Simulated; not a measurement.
With DFT-LDA with PAW potentials, NaI in the rock salt structure (Fm-3m) relaxes to a = 6.259 Å. Na has 6 nearest neighbours from 3.13 Å (octahedral); I has 6 nearest neighbours from 3.13 Å (octahedral). Against the elements it lies at -1.27 eV/atom, with no fitted shifts.

It is gapped at this level: 3.62 eV (direct). The valence maximum lies at Γ and the conduction minimum at Γ. The electron mass is 0.24 mₑ (isotropic).

An equation-of-state fit gives a bulk modulus of 20.8 GPa. The relaxed-ion elastic constants in GPa are C11 = 44.4, C12 = 9.0, C44 = 7.6. The elastic constants imply a Debye temperature near 173 K. Perturbation theory gives ε∞ = 3.63. Letting the ions move raises it to ε0 = 6.89. Born charges are Na +1.16, I -1.16 e. The phonon dispersion is stable (no imaginary branch). Without the LO–TO term the highest mode at Γ lies at 131 cm⁻¹.

Measured, for comparison: gap (eV) 5.90 [temperature not stated; as given in arXiv:2211.14644] against 3.62 (no spin–orbit coupling); a (Å) 6.409 [0 K or low temperature; as given in Klaus Doll, Hermann Stoll, Physical review. B, Condensed matter (1998), arXiv:cond-mat/9801031] against 6.259; B₀ (GPa) 17.9 [0 K or low temperature; 4 K; as given in Klaus Doll, Hermann Stoll, Physical review. B, Condensed matter (1998), arXiv:cond-mat/9801031] against 20.8. The calculation is for a static lattice.

The cell was relaxed with LDA under the symmetry of its start. The references are the lowest solids computed at this level, not always the standard phases. Scalar-relativistic: spin–orbit coupling is off unless named, which matters more the heavier the elements.

Potentials: the later of the program's two PAW sets.
